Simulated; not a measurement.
# AlCo: computed property card

AlCo:
```cif
data_AlCo
_chemical_formula_sum 'Co1 Al1'
_space_group_name_H-M_alt 'P 1'
_space_group_IT_number 1
_cell_length_a 2.82306
_cell_length_b 2.82306
_cell_length_c 2.82306
_cell_angle_alpha 90.000
_cell_angle_beta 90.000
_cell_angle_gamma 90.000
loop_
_space_group_symop_operation_xyz
  'x, y, z'
loop_
_atom_site_label
_atom_site_type_symbol
_atom_site_fract_x
_atom_site_fract_y
_atom_site_fract_z
_atom_site_occupancy
Co1 Co 0.00000 0.00000 0.00000 1
Al1 Al 0.50000 0.50000 0.50000 1
```
The run is spin-polarised; directions of the spins, atom by atom: 0 0.

Space group Pm-3m (No. 221), CsCl type; conventional cell a = b = c = 2.8231 Å, α = β = γ = 90.00°.

Method: the unnamed program at the r²SCAN level (PAW). Geometry: relaxed at this level of theory. Other levels are named where they apply.

**Cell and energy**

* **Volume per atom**: 11.25 Å³
* **Density**: 6.34 g/cm³
* **Formation energy from the elements (no fitted shifts)**: -0.53 eV/atom

**Electronic structure**

- Electronic character = metallic (no gap)
- Density of states at the Fermi level = 0.30 states/eV per atom (mean over ±0.08 eV)

**Magnetism**

- Magnetic order: ferromagnetic
- Net moment: 0.05 μB per atom

**Mechanics**

Bulk modulus (Birch–Murnaghan fit): 194 GPa
Pressure derivative B′: 4.5
Elastic constants (relaxed ions, GPa): C11 = 304, C12 = 139, C44 = 163
Mechanical stability: stable (all eigenvalues of C positive)
Hill bulk and shear moduli: 194 and 124 GPa
Young's modulus: 307 GPa
Poisson's ratio: 0.24
Debye temperature from the elastic constants: 651 K

**Charges**

- Bader charges: Co -2.06, Al +2.06 e

Measured values beside these (the calculation is for a static lattice, so differences also hold thermal and zero-point effects unless the basis says static lattice):

| quantity | measured | r²SCAN | basis and source |
|---|---|---|---|
| a (Å) | 2.861 | 2.823 | room temperature; as given in arXiv:1910.09660 |
| B₀ (GPa) | 162 | 194 | room temperature; as given in arXiv:1910.09660 |
| ΔH_f (eV/atom) | -0.54 | -0.53 | room temperature; 298 K; as given in Amanda Wang, Ryan Kingsbury, Matthew McDermott et al., Scientific Reports (2021), doi:10.1038/s41598-021-94550-5 |

Symmetry was held in the r²SCAN relaxation. Spin order of the final state: ferromagnetic, the only order run, not a proven ground state. The cell computed holds one magnetic atom, so no antiferromagnetic order was within reach. Other orbital occupations within this spin state were not tried. For itinerant 3d metals, meta-GGAs of the SCAN family and hybrids are commonly reported to give too large moments. As this level gives no gap, shear constants depend on the k-mesh and smearing (Fermi–Dirac, 0.1 eV here). The references are the lowest solids computed at this level, not always the standard phases.

Potentials: the earlier of the program's two PAW sets. The files were generated under PBE; for other functionals the program regenerates the frozen cores, and for LDA and PBEsol the local potential too.
